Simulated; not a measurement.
System: rock-salt SrS. Method: rVV10 (PAW).

Numerical settings: plane-wave cutoff 520 eV, 10×10×10 k mesh, Fermi–Dirac smearing 0.01 eV, scalar-relativistic PAW data made under PBE.

Computed points:

```tsv
V (Å³/atom)	E − E_lowest (meV/atom)
25.989	18.03
26.542	7.72
27.095	1.86
27.648	0.00
28.201	1.73
28.754	6.68
29.307	14.54
```

Task: Estimate the bulk modulus and its pressure derivative from these points.

Result: V0 = 27.649 Å³/atom, B0 = 52.0 GPa, B′ = 4.3 (fit to the energies at full precision).

Measured, for comparison: equilibrium volume per atom 27.32 Å³/atom (temperature not stated, no zero-point or thermal correction; as tabulated in Roshan et al. (2021), arXiv:2110.13857). Computed (rounded) less measured: equilibrium volume per atom +1.2 %.

Computed values are for the static lattice.
